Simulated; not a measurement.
**[NH4]+ (ammonium): levels of theory compared**

We compute a comparison of 6 runs (HF/6-31G, UHF/6-31G, PBE/6-31G, PBE0/3-21G, CCSD(T)/3-21G, FCI/6-31G) of [NH4]+ (ammonium). 

The results are computed with an electronic-structure code.

2 further runs of the same task are left out: 1 that didn't finish, 1 set aside as unsound or not needed.

**Experimental background.**

The rotational data for the gas-phase ion belong to the deuterated isotopologue $\mathrm{NH_3D^+}$, a prolate symmetric top. Its ground-state constant is $B_0 = 131412.1315 \pm 0.013$ MHz ($1\sigma$), from millimetre-wave action spectroscopy of ions in a 4 K trap, fitted together with earlier ro-vibrational data [2]. The $J_K = 1_0$–$0_0$ frequency, equal to $2B_0 - 4D_J$, is $262817 \pm 6$ MHz ($3\sigma$), derived from infrared laser spectra, in a discharge, of the isotopologue's $\nu_4$ band, which is an N–H stretch and not the bend that carries this label in $\mathrm{NH_4^+}$ [1]. Zero-point motion places $B_0$ slightly below the equilibrium constant.

The vibrational values come from infrared spectra of ions in ices. The $\nu_4$ bend lies near 1450 cm$^{-1}$ in unphotolysed HNCO/NH$_3$ ice warmed to 120 K [4], near 1475 cm$^{-1}$ in photolysed H$_2$O/CO$_2$/NH$_3$/O$_2$ ices at 160 K [4], and near 1490 cm$^{-1}$ in ion-irradiated H$_2$O:NH$_3$:CO ice at 13 K [3]. Differences in matrix, counterion and temperature may explain the spread. A broad feature at 3000 cm$^{-1}$ in the HNCO/NH$_3$ ice is assigned to $\nu_1$, following earlier literature, and blends with overtones and combinations [4]. That stretch is infrared-inactive in the free tetrahedral ion, so the feature is a doubtful measure of its frequency.

Sources

[1] "Improved determination of the 1(0)-0(0) rotational frequency of NH3D+ from the high resolution spectrum of the v4 infrared band" (2013, arXiv:1306.3792)
[2] "Laboratory rotational ground state transitions of NH$_3$D$^+$ and CF$^+$" (2016, arXiv:1607.02369)
[3] "Radiolysis of ammonia-containing ices by energetic, heavy and highly charged ions inside dense astrophysical environments" (2009, arXiv:0910.3595)
[4] "Origin of the 6.85 micron band near young stellar objects: The ammonium ion (NH4+) revisited" (2002, arXiv:astro-ph/0212230)

The runs below aren't set against these values.

## 1. The system as given

[NH4]+: 5 atoms, total charge +1, spin state singlet. As SMILES, `[NH4+]`. The H2–N1 distance was set to 2.059 Å, away from the relaxed value. At this shape a bond of the SMILES string is far longer than usual.

Bond lengths: N1–H3 1.029 Å, N1–H4 1.030 Å, N1–H5 1.030 Å. Angles: H3–N1–H4 109.5°, H3–N1–H5 109.4°, H4–N1–H5 109.5°.

## 2. A single-point energy at HF/6-31G (run 1)

The input, input.yaml:

```yaml
basis:
  gaussian: {orbitals: 6-31G}
crystal:
  periodic: [false, false, false]
  atoms:
    - {symbol: "N", position_ang: [-0.455732, 0.450841, -0.805708]}
    - {symbol: H, position_ang: [0.455870, -0.450720, 0.805650]}
    - {symbol: H, position_ang: [-1.433712, 0.668331, -0.569148]}
    - {symbol: H, position_ang: [-0.431732, -0.186559, -1.613918]}
    - {symbol: H, position_ang: [0.042068, 1.321271, -1.039668]}
total_charge: 1
hamiltonian: {xc: hf}
accuracy: high
```

On the command line:

```console
$ dft run input.yaml --threads 1 --pin off --max-ram 2610MiB --events-out events.jsonl --progress --plain --runs-dir runs
```

Log:

```text
Warning: RAYON_NUM_THREADS=1 ignored (pool sized by the plan → 1); use --threads N
Functional definition: HF
  name "HF"
  exchange = exact_x
  correlation = 0
411 factors; integrals over basis functions are off by at most 3.3e-9 eV
mean field evaluation 1: about -1525.9171 eV, gradient 5.4e1 eV
mean field evaluation 2: about -1525.9145 eV, gradient 5.4e1 eV
mean field evaluation 4: about -1532.6030 eV, gradient 2.0e0 eV
mean field evaluation 8: about -1532.6299 eV, gradient 9.7e-5 eV
mean field -1532.62986453 eV, -56.3231086678 hartree, gradient 5.2e-8 eV, S^2 0.000000; 0 other end points of the search recorded, 0 dependent functions left out
reference -1532.62986453 eV, -56.3231086678 hartree; 5, 5 occupied and 12, 12 virtual orbitals, 411 factors
Total energy: -1532.62986453 eV, -56.3231086678 hartree
```

Run time: 0.1 s. Hardware: 1 thread of Intel Xeon 6975P-C (Granite Rapids), shared host.

## 3. A single-point energy at UHF/6-31G (run 2)

The input, input.yaml:

```yaml
crystal:
  periodic: [false, false, false]
  atoms:
    - symbol: N
      position_ang: [-0.455732, 0.450841, -0.805708]
    - symbol: H
      position_ang: [0.455870, -0.450720, 0.805650]
    - symbol: H
      position_ang: [-1.433712, 0.668331, -0.569148]
    - symbol: H
      position_ang: [-0.431732, -0.186559, -1.613918]
    - symbol: H
      position_ang: [0.042068, 1.321271, -1.039668]
basis:
  gaussian:
    orbitals: 6-31G
accuracy: high
magnetization:
  spin_polarized: true
hamiltonian:
  xc: hf
total_charge: 1
```

On the command line:

```console
$ dft run input.yaml --threads 1 --pin off --max-ram 2610MiB --events-out events.jsonl --progress --plain --runs-dir runs
```

Log:

```text
Warning: RAYON_NUM_THREADS=1 ignored (pool sized by the plan → 1); use --threads N
[... 4 set-up lines as earlier in the session ...]
411 factors; integrals over basis functions are off by at most 3.3e-9 eV
mean field evaluation 1: about -1525.9171 eV, gradient 3.8e1 eV
mean field evaluation 2: about -1525.9145 eV, gradient 3.8e1 eV
mean field evaluation 4: about -1532.6030 eV, gradient 1.4e0 eV
mean field evaluation 8: about -1532.6299 eV, gradient 8.8e-5 eV
mean field evaluation 16: about -1533.3003 eV, gradient 3.1e0 eV
mean field evaluation 32: about -1533.4277 eV, gradient 6.8e-2 eV
mean field -1533.42783876 eV, -56.3524336796 hartree, gradient 2.2e-8 eV, S^2 0.710089; 2 other end points of the search recorded, 0 dependent functions left out
reference -1533.42783876 eV, -56.3524336796 hartree; 5, 5 occupied and 12, 12 virtual orbitals, 411 factors
Total energy: -1533.42783876 eV, -56.3524336796 hartree
```

Wall time 0.12 s (1 thread of Intel Xeon 6975P-C (Granite Rapids), shared host).

Runs 3 to 5 aren't shown in full; the table further down has their settings and results.

## 4. A single-point energy at FCI/6-31G (run 6)

The input, run.yaml:

```yaml
basis:
  gaussian:
    orbitals: 6-31G
crystal:
  periodic: [false, false, false]
  atoms:
    - symbol: "N"
      position_ang: [-0.455732, 0.450841, -0.805708]
    - symbol: H
      position_ang: [0.455870, -0.450720, 0.805650]
    - symbol: H
      position_ang: [-1.433712, 0.668331, -0.569148]
    - symbol: H
      position_ang: [-0.431732, -0.186559, -1.613918]
    - symbol: H
      position_ang: [0.042068, 1.321271, -1.039668]
total_charge: 1
correlation:
  method: fci
  frozen_orbitals: {H: 0, "N": 1}
accuracy: high
```

On the command line:

```console
$ dft run run.yaml --threads 1 --pin off --max-ram 2610MiB --events-out events.jsonl --progress --plain --runs-dir runs
```

Log:

```text
Warning: RAYON_NUM_THREADS=1 ignored (pool sized by the plan → 1); use --threads N
[... 4 set-up lines as earlier in the session ...]
411 factors; integrals over basis functions are off by at most 3.3e-9 eV
mean field evaluation 1: about -1525.9171 eV, gradient 5.4e1 eV
mean field evaluation 2: about -1525.9145 eV, gradient 5.4e1 eV
mean field evaluation 4: about -1532.6030 eV, gradient 2.0e0 eV
mean field evaluation 8: about -1532.6299 eV, gradient 9.7e-5 eV
mean field -1532.62986453 eV, -56.3231086678 hartree, gradient 5.2e-8 eV, S^2 0.000000; 0 other end points of the search recorded, 0 dependent functions left out; unrestricted orbitals would lower it
mean field evaluation 16: about -1533.2159 eV, gradient 3.5e0 eV
1 core orbitals not correlated: weight in the atoms' cores, before any rotation towards them, 1.000 or more for the frozen orbitals, at most 0.000 for the correlated occupied ones
reference -1532.62986453 eV, -56.3231086678 hartree; 4, 4 occupied and 12, 12 virtual orbitals, 411 factors
state -1537.33892950 eV, -56.4961636134 hartree
Total energy: -1537.33892950 eV, -56.4961636134 hartree
```

Run time: 8.1 s. Hardware: 1 thread of Intel Xeon 6975P-C (Granite Rapids), shared host; peak memory 0.33 GiB.

## 5. The series

```
run          level  frozen core orbitals  energy (Eh)  wall time
  1       HF/6-31G                     –   -56.323109      0.1 s
  2      UHF/6-31G                     –   -56.352434     0.12 s
  3      PBE/6-31G                     –   -56.654204     0.32 s
  4     PBE0/3-21G                     –   -56.356959      0.3 s
  5  CCSD(T)/3-21G                     1   -56.212649     0.08 s
  6      FCI/6-31G                     1   -56.496164      8.1 s
```

## 6. Results

```
                                         quantity         value
                              run 6: total energy  -56.49616 Eh
run 6: correlation energy (1 core orbital frozen)    -173.1 mEh
```

**Reading.** Against full CI in this basis: HF +173.1 mEh; UHF +143.7 mEh. Totals of different functionals can't be ranked against each other. In run 5 the T1 diagnostic is large, so a single reference may not serve. In run 5 the log says that unrestricted orbitals would lower the reference, so the values rest on an unstable closed-shell determinant (other closed-shell runs at this shape may share the fault). Spin contamination of the reference: run 2 ⟨S²⟩ = 0.71. Where it is this large, the reference is a mixture of spin states, and values that rest on it are in doubt. All runs together took 9 s, the longest 8.1 s.
